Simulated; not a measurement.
In plane-wave PAW PBEsol, KNbO3 in the cubic perovskite structure (Pm-3m) relaxes to a = 3.987 Å. K has 12 nearest neighbours from 2.82 Å (cuboctahedral); Nb has 6 nearest neighbours from 1.99 Å (octahedral). Against the elements it lies at -2.55 eV/atom, with no fitted shifts.

It is gapped at this level: 1.53 eV (indirect). The valence maximum lies at R and the conduction minimum at Γ. The screened hybrid HSE06 puts the gap at 2.83 eV. Gap from PBEsol with spin–orbit coupling: 1.48 eV.

The bulk modulus is 190 GPa. The relaxed-ion elastic constants in GPa are C11 = 418, C12 = 76.6, C44 = 94.2. The elastic constants imply a Debye temperature near 713 K. Perturbation theory gives ε∞ = 6.44. Born charges are K +1.14, Nb +9.59, O -3.57 e.

Measured, for comparison: a (Å) 4.020 [high temperature; as given in Yubo Zhang, Jianwei Sun, John P. Perdew et al., Physical review. B. (2017), arXiv:1702.04817] against 3.987. The calculation is for a static lattice.

This is a known high-temperature phase of the composition, computed here at zero pressure and temperature. The PBEsol relaxation kept the symmetry of its start; whether a distortion lowers the energy is not shown. The run is not spin-polarised. The references are the lowest solids computed at this level, not always the standard phases (solids in place of the gases). Scalar-relativistic: spin–orbit coupling is off unless named, which matters more the heavier the elements.

Potentials: the later of the program's two PAW sets.
